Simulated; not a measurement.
# CHB (singlet): PBE, r2SCAN, PBE0, B3LYP, wB97M-V, B2PLYP, RKS PBE0 over vertical spin and charge gaps and displaced geometries, cc-pVTZ

How well do these functionals follow the top wave-function level for CHB (singlet) over vertical spin and charge gaps and displaced geometries?

Method: cc-pVTZ, all electrons in the functionals, frozen cores in the correlation of double hybrids and RPA; program: unnamed code, Gaussian basis.

The runs, in order: PBE, r2SCAN, PBE0, B3LYP, wB97M-V, B2PLYP, RKS PBE0, at charge 0, singlet; charge 1, doublet; displaced geometry v1; displaced geometry v2 (not every functional at every point).

10 further runs of the same task are left out: 2 that didn't finish, 8 set aside as unsound or not needed. Runs told in other sessions of the task aren't counted.

## 1. The geometry

The geometry is a PBE0/def2-TZVP stationary point (not a proven minimum).

3 atoms, charge 0, spin multiplicity 1.

Atoms are counted from 1 here; the program's logs count them from 0.

Bond lengths: B1–C2 1.383 Å, C2–H3 1.083 Å. Angles: B1–C2–H3 134.1°.

Geometry (Å):

```xyz
3
charge 0, multiplicity 1
B     0.0000    0.0844    0.7836
C     0.0000   -0.1210   -0.5840
H     0.0000    0.5359   -1.4452
```

No dispersion term is added; wB97M-V holds VV10 nonlocal correlation. B3LYP takes the VWN-RPA correlation.

The geometry shown and the zero of energy belong to the point charge 0, singlet. The yardstick, UCCSD(T), and other wave-function levels (R restricted, U unrestricted, valence and pair active spaces) come from earlier runs.

## 2. PBE, charge 0, singlet

The input, in.yaml:

```yaml
crystal:
  periodic: [false, false, false]
  atoms:
    - {symbol: B, position_ang: [0.000000, 0.084416, 0.783587]}
    - {symbol: C, position_ang: [0.000000, -0.120961, -0.584032]}
    - {symbol: H, position_ang: [0.000000, 0.535945, -1.445249]}
basis:
  gaussian: {orbitals: cc-pVTZ}
magnetization: {spin_polarized: true, initial_magnetization: 0}
hamiltonian: {xc: {name: PBE}}
output: {orbitals: {seedname: orbitals}}
```

Run with:

```bash
dft run in.yaml --threads 1 --pin off --events-out ev --progress --plain --max-ram 2393MiB
```

The log of the run, cut to the lines that bear on the results:

```text
Functional definition: PBE
  name "PBE"
  cite "Perdew, Burke & Ernzerhof, Phys. Rev. Lett. 77, 3865 (1996) doi:10.1103/PhysRevLett.77.3865"
  parent pbe
[...]
436 factors; their error is unknown
[...]
mean field -1721.04601658 eV, -63.2472745423 hartree, gradient 6.3e-6 eV, S^2 1.011902; 11 other end points of the search recorded, 0 dependent functions left out
reference -1721.04604534 eV, -63.2472755993 hartree; 6, 6 occupied and 68, 68 virtual orbitals, 436 factors
Total energy: -1721.04604534 eV, -63.2472755993 hartree
```

It took 7.5 s on 1 thread of Arm Neoverse V1, shared host.

From the report: ⟨S²⟩ of the determinant 1.012 (pure singlet: 0.00). The determinant of PBE (⟨S²⟩ 1.01) is far from a pure spin state, so its energy mixes those of several spin states; that is harmless only where they are near-degenerate.

## 3. PBE, charge 1, doublet

Edit in.yaml of step 2 so:

```diff
@@ -8,3 +8,4 @@
   gaussian: {orbitals: cc-pVTZ}
-magnetization: {spin_polarized: true, initial_magnetization: 0}
+total_charge: 1
+magnetization: {spin_polarized: true, initial_magnetization: 1}
 hamiltonian: {xc: {name: PBE}}
```

Same command.

The log of the run, cut to the lines that bear on the results:

```text
Functional definition: PBE
  name "PBE"
  cite "Perdew, Burke & Ernzerhof, Phys. Rev. Lett. 77, 3865 (1996) doi:10.1103/PhysRevLett.77.3865"
  parent pbe
[...]
436 factors; their error is unknown
[...]
mean field -1711.05998921 eV, -62.8802948054 hartree, gradient 3.0e-6 eV, S^2 1.655237; 13 other end points of the search recorded, 0 dependent functions left out
reference -1711.06002069 eV, -62.8802959621 hartree; 6, 5 occupied and 68, 69 virtual orbitals, 436 factors
Total energy: -1711.06002069 eV, -62.8802959621 hartree
```

Wall time 7 s (1 thread of Arm Neoverse V1, shared host).

From the report: ⟨S²⟩ of the determinant 1.655 (pure doublet: 0.75). The determinant of PBE (⟨S²⟩ 1.66) is far from a pure spin state, so its energy mixes those of several spin states; that is harmless only where they are near-degenerate.

From charge 0, singlet: +230.3 kcal/mol.

## 4. PBE, displaced geometry v1

The input, in.yaml:

```yaml
crystal:
  periodic: [false, false, false]
  atoms:
    - {symbol: B, position_ang: [-0.001574, 0.090727, 0.791483]}
    - {symbol: C, position_ang: [-0.002407, -0.130793, -0.587290]}
    - {symbol: H, position_ang: [0.045557, 0.585423, -1.491120]}
basis:
  gaussian: {orbitals: cc-pVTZ}
magnetization: {spin_polarized: true, initial_magnetization: 0}
hamiltonian: {xc: {name: PBE}}
output: {orbitals: {seedname: orbitals}}
```

Same command.

The log of the run, cut to the lines that bear on the results:

```text
Functional definition: PBE
  name "PBE"
  cite "Perdew, Burke & Ernzerhof, Phys. Rev. Lett. 77, 3865 (1996) doi:10.1103/PhysRevLett.77.3865"
  parent pbe
[...]
436 factors; their error is unknown
[...]
mean field -1720.98141799 eV, -63.2449005882 hartree, gradient 3.2e-6 eV, S^2 1.010932; 13 other end points of the search recorded, 0 dependent functions left out
reference -1720.98144693 eV, -63.2449016517 hartree; 6, 6 occupied and 68, 68 virtual orbitals, 436 factors
Total energy: -1720.98144693 eV, -63.2449016517 hartree
```

Run time: 9 s. Hardware: 1 thread of Arm Neoverse V1, shared host.

From the report: ⟨S²⟩ of the determinant 1.011 (pure singlet: 0.00). The determinant of PBE (⟨S²⟩ 1.01) is far from a pure spin state, so its energy mixes those of several spin states; that is harmless only where they are near-degenerate.

From charge 0, singlet: +1.5 kcal/mol.

## 5. PBE, displaced geometry v2

The input, in.yaml:

```yaml
crystal:
  periodic: [false, false, false]
  atoms:
    - {symbol: B, position_ang: [0.086833, 0.081213, 0.777599]}
    - {symbol: C, position_ang: [-0.078041, -0.115790, -0.578426]}
    - {symbol: H, position_ang: [-0.001420, 0.508692, -1.447823]}
basis:
  gaussian: {orbitals: cc-pVTZ}
magnetization: {spin_polarized: true, initial_magnetization: 0}
hamiltonian: {xc: {name: PBE}}
output: {orbitals: {seedname: orbitals}}
```

The command is unchanged.

The log of the run, cut to the lines that bear on the results:

```text
Functional definition: PBE
  name "PBE"
  cite "Perdew, Burke & Ernzerhof, Phys. Rev. Lett. 77, 3865 (1996) doi:10.1103/PhysRevLett.77.3865"
  parent pbe
[...]
436 factors; their error is unknown
[...]
mean field -1721.04458266 eV, -63.2472218467 hartree, gradient 8.1e-6 eV, S^2 1.012187; 11 other end points of the search recorded, 0 dependent functions left out
reference -1721.04461142 eV, -63.2472229037 hartree; 6, 6 occupied and 68, 68 virtual orbitals, 436 factors
Total energy: -1721.04461142 eV, -63.2472229037 hartree
```

Wall time 8.5 s (1 thread of Arm Neoverse V1, shared host).

From the report: ⟨S²⟩ of the determinant 1.012 (pure singlet: 0.00). The determinant of PBE (⟨S²⟩ 1.01) is far from a pure spin state, so its energy mixes those of several spin states; that is harmless only where they are near-degenerate.

From charge 0, singlet: 0.0 kcal/mol.

## 6. r2SCAN, charge 0, singlet

The input, in.yaml:

```yaml
crystal:
  periodic: [false, false, false]
  atoms:
    - {symbol: B, position_ang: [0.000000, 0.084416, 0.783587]}
    - {symbol: C, position_ang: [0.000000, -0.120961, -0.584032]}
    - {symbol: H, position_ang: [0.000000, 0.535945, -1.445249]}
basis:
  gaussian: {orbitals: cc-pVTZ}
magnetization: {spin_polarized: true, initial_magnetization: 0}
hamiltonian: {xc: {name: r2SCAN}}
```

Same command.

The log of the run, cut to the lines that bear on the results:

```text
Functional definition: r2SCAN
  name "r2SCAN"
  cite "Furness, Kaplan, Ning, Perdew & Sun, J. Phys. Chem. Lett. 11, 8208 (2020) doi:10.1021/acs.jpclett.0c02405"
  cite "Furness, Kaplan, Ning, Perdew & Sun, J. Phys. Chem. Lett. 11, 9248 (2020) doi:10.1021/acs.jpclett.0c03077"
  parent r2scan
[...]
436 factors; their error is unknown
[...]
mean field -1722.65958537 eV, -63.3065721018 hartree, gradient 3.3e-6 eV, S^2 1.027656; 10 other end points of the search recorded, 0 dependent functions left out
reference -1722.65959533 eV, -63.3065724676 hartree; 6, 6 occupied and 68, 68 virtual orbitals, 436 factors
Total energy: -1722.65959533 eV, -63.3065724676 hartree
```

Wall time 13 s (1 thread of Arm Neoverse V1, shared host).

From the report: ⟨S²⟩ of the determinant 1.028 (pure singlet: 0.00). The determinant of r2SCAN (⟨S²⟩ 1.03) is far from a pure spin state, so its energy mixes those of several spin states; that is harmless only where they are near-degenerate.

## 7. r2SCAN, charge 1, doublet

Edit in.yaml of step 6 so:

```diff
@@ -8,3 +8,5 @@
   gaussian: {orbitals: cc-pVTZ}
-magnetization: {spin_polarized: true, initial_magnetization: 0}
+total_charge: 1
+magnetization: {spin_polarized: true, initial_magnetization: 1}
 hamiltonian: {xc: {name: r2SCAN}}
+output: {forces: true}
```

Same command.

The log of the run:

```text
Functional definition: r2SCAN
  name "r2SCAN"
  cite "Furness, Kaplan, Ning, Perdew & Sun, J. Phys. Chem. Lett. 11, 8208 (2020) doi:10.1021/acs.jpclett.0c02405"
  cite "Furness, Kaplan, Ning, Perdew & Sun, J. Phys. Chem. Lett. 11, 9248 (2020) doi:10.1021/acs.jpclett.0c03077"
  parent r2scan
  parameter k0 = 0.174
  parameter k1 = 0.065
  parameter a1 = 4.9479
  exchange = r2scan_x(k0 = k0, k1 = k1, a1 = a1)
  correlation = r2scan_c
436 factors; their error is unknown
mean field evaluation 1: about -1695.9845 eV, gradient 5.2e1 eV
mean field evaluation 2: about -1615.9769 eV, gradient 1.0e2 eV
mean field evaluation 4: about -1707.5492 eV, gradient 2.3e1 eV
mean field evaluation 8: about -1712.6462 eV, gradient 3.3e0 eV
mean field evaluation 16: about -1712.7652 eV, gradient 5.4e-3 eV
mean field evaluation 32: about -1659.9906 eV, gradient 8.3e1 eV
mean field evaluation 64: about -1712.7652 eV, gradient 2.6e-6 eV
mean field -1712.80166033 eV, -62.9443000383 hartree, gradient 6.1e-6 eV, S^2 1.707579; 7 other end points of the search recorded, 0 dependent functions left out
the calculation of the forces begins
reference -1712.80167134 eV, -62.9443004432 hartree; 6, 5 occupied and 68, 69 virtual orbitals, 436 factors
Total energy: -1712.80167134 eV, -62.9443004432 hartree
Atom 0 at     0.000000     0.084416     0.783587 Å, force     0.000000     0.098642     3.464202 eV/Å
Atom 1 at     0.000000    -0.120961    -0.584032 Å, force    -0.000000     0.190117    -2.965078 eV/Å
Atom 2 at     0.000000     0.535945    -1.445249 Å, force    -0.000000    -0.288760    -0.499124 eV/Å
Dipole moment:     0.000000     0.058667     0.141743 e Å
```

It took 9.5 s on 1 thread of Arm Neoverse V1, shared host.

From the report: ⟨S²⟩ of the determinant 1.708 (pure doublet: 0.75). The determinant of r2SCAN (⟨S²⟩ 1.71) is far from a pure spin state, so its energy mixes those of several spin states; that is harmless only where they are near-degenerate.

From charge 0, singlet: +227.3 kcal/mol.

## 8. r2SCAN, displaced geometry v1

The input, in.yaml:

```yaml
crystal:
  periodic: [false, false, false]
  atoms:
    - {symbol: B, position_ang: [-0.001574, 0.090727, 0.791483]}
    - {symbol: C, position_ang: [-0.002407, -0.130793, -0.587290]}
    - {symbol: H, position_ang: [0.045557, 0.585423, -1.491120]}
basis:
  gaussian: {orbitals: cc-pVTZ}
magnetization: {spin_polarized: true, initial_magnetization: 0}
hamiltonian: {xc: {name: r2SCAN}}
```

The command is unchanged.

The log of the run, cut to the lines that bear on the results:

```text
Functional definition: r2SCAN
  name "r2SCAN"
  cite "Furness, Kaplan, Ning, Perdew & Sun, J. Phys. Chem. Lett. 11, 8208 (2020) doi:10.1021/acs.jpclett.0c02405"
  cite "Furness, Kaplan, Ning, Perdew & Sun, J. Phys. Chem. Lett. 11, 9248 (2020) doi:10.1021/acs.jpclett.0c03077"
  parent r2scan
[...]
436 factors; their error is unknown
[...]
mean field -1722.56935253 eV, -63.3032561062 hartree, gradient 7.7e-6 eV, S^2 1.025852; 9 other end points of the search recorded, 0 dependent functions left out
reference -1722.56936254 eV, -63.3032564740 hartree; 6, 6 occupied and 68, 68 virtual orbitals, 436 factors
Total energy: -1722.56936254 eV, -63.3032564740 hartree
```

Wall time 13 s (1 thread of Arm Neoverse V1, shared host).

From the report: ⟨S²⟩ of the determinant 1.026 (pure singlet: 0.00). The determinant of r2SCAN (⟨S²⟩ 1.03) is far from a pure spin state, so its energy mixes those of several spin states; that is harmless only where they are near-degenerate.

From charge 0, singlet: +2.1 kcal/mol.

## 9. r2SCAN, displaced geometry v2

The input, in.yaml:

```yaml
crystal:
  periodic: [false, false, false]
  atoms:
    - {symbol: B, position_ang: [0.086833, 0.081213, 0.777599]}
    - {symbol: C, position_ang: [-0.078041, -0.115790, -0.578426]}
    - {symbol: H, position_ang: [-0.001420, 0.508692, -1.447823]}
basis:
  gaussian: {orbitals: cc-pVTZ}
magnetization: {spin_polarized: true, initial_magnetization: 0}
hamiltonian: {xc: {name: r2SCAN}}
```

Launched as before.

The log of the run, cut to the lines that bear on the results:

```text
Functional definition: r2SCAN
  name "r2SCAN"
  cite "Furness, Kaplan, Ning, Perdew & Sun, J. Phys. Chem. Lett. 11, 8208 (2020) doi:10.1021/acs.jpclett.0c02405"
  cite "Furness, Kaplan, Ning, Perdew & Sun, J. Phys. Chem. Lett. 11, 9248 (2020) doi:10.1021/acs.jpclett.0c03077"
  parent r2scan
[...]
436 factors; their error is unknown
[...]
mean field -1722.66235443 eV, -63.3066738629 hartree, gradient 3.0e-6 eV, S^2 1.028201; 8 other end points of the search recorded, 0 dependent functions left out
reference -1722.66236438 eV, -63.3066742285 hartree; 6, 6 occupied and 68, 68 virtual orbitals, 436 factors
Total energy: -1722.66236438 eV, -63.3066742285 hartree
```

Wall time 13 s (1 thread of Arm Neoverse V1, shared host).

From the report: ⟨S²⟩ of the determinant 1.028 (pure singlet: 0.00). The determinant of r2SCAN (⟨S²⟩ 1.03) is far from a pure spin state, so its energy mixes those of several spin states; that is harmless only where they are near-degenerate.

From charge 0, singlet: -0.1 kcal/mol.

## 10. PBE0, charge 0, singlet

The input, in.yaml:

```yaml
crystal:
  periodic: [false, false, false]
  atoms:
    - {symbol: B, position_ang: [0.000000, 0.084416, 0.783587]}
    - {symbol: C, position_ang: [0.000000, -0.120961, -0.584032]}
    - {symbol: H, position_ang: [0.000000, 0.535945, -1.445249]}
basis:
  gaussian: {orbitals: cc-pVTZ}
magnetization: {spin_polarized: true, initial_magnetization: 0}
hamiltonian: {xc: {name: PBE0}}
output: {orbitals: {seedname: orbitals}}
```

Same command.

The log of the run, cut to the lines that bear on the results:

```text
Functional definition: PBE0
  name "PBE0"
  cite "Adamo & Barone, J. Chem. Phys. 110, 6158 (1999) doi:10.1063/1.478522"
  cite "Perdew, Burke & Ernzerhof, Phys. Rev. Lett. 77, 3865 (1996) doi:10.1103/PhysRevLett.77.3865"
  parent pbe
[...]
445 factors; their error is unknown
[...]
mean field -1721.24619363 eV, -63.2546309133 hartree, gradient 6.1e-6 eV, S^2 1.020164; 10 other end points of the search recorded, 0 dependent functions left out
reference -1721.24621523 eV, -63.2546317071 hartree; 6, 6 occupied and 68, 68 virtual orbitals, 445 factors
Total energy: -1721.24621523 eV, -63.2546317071 hartree
```

It took 9 s on 1 thread of Arm Neoverse V1, shared host.

From the report: ⟨S²⟩ of the determinant 1.020 (pure singlet: 0.00). The determinant of PBE0 (⟨S²⟩ 1.02) is far from a pure spin state, so its energy mixes those of several spin states; that is harmless only where they are near-degenerate.

## 11. PBE0, charge 1, doublet

Edit in.yaml of step 10 so:

```diff
@@ -8,4 +8,5 @@
   gaussian: {orbitals: cc-pVTZ}
-magnetization: {spin_polarized: true, initial_magnetization: 0}
+total_charge: 1
+magnetization: {spin_polarized: true, initial_magnetization: 1}
 hamiltonian: {xc: {name: PBE0}}
-output: {orbitals: {seedname: orbitals}}
+output: {forces: true, orbitals: {seedname: orbitals}}
```

Launched as before.

The log of the run, cut to the lines that bear on the results:

```text
Functional definition: PBE0
  name "PBE0"
  cite "Adamo & Barone, J. Chem. Phys. 110, 6158 (1999) doi:10.1063/1.478522"
  cite "Perdew, Burke & Ernzerhof, Phys. Rev. Lett. 77, 3865 (1996) doi:10.1103/PhysRevLett.77.3865"
  parent pbe
[...]
445 factors; their error is unknown
[...]
mean field -1711.44362776 eV, -62.8943932620 hartree, gradient 7.8e-6 eV, S^2 1.697219; 7 other end points of the search recorded, 0 dependent functions left out
[...]
reference -1711.44365135 eV, -62.8943941289 hartree; 6, 5 occupied and 68, 69 virtual orbitals, 445 factors
Total energy: -1711.44365135 eV, -62.8943941289 hartree
Atom 0 at     0.000000     0.084416     0.783587 Å, force     0.000000     0.021726     3.331615 eV/Å
Atom 1 at     0.000000    -0.120961    -0.584032 Å, force    -0.000000     0.315349    -2.777156 eV/Å
Atom 2 at     0.000000     0.535945    -1.445249 Å, force     0.000000    -0.337075    -0.554459 eV/Å
Dipole moment:     0.000000     0.059652     0.148091 e Å
```

Wall time 5 s (1 thread of Arm Neoverse V1, shared host).

From the report: ⟨S²⟩ of the determinant 1.697 (pure doublet: 0.75). The determinant of PBE0 (⟨S²⟩ 1.70) is far from a pure spin state, so its energy mixes those of several spin states; that is harmless only where they are near-degenerate.

From charge 0, singlet: +226.1 kcal/mol.

(Part 1 of 3 ends here.)
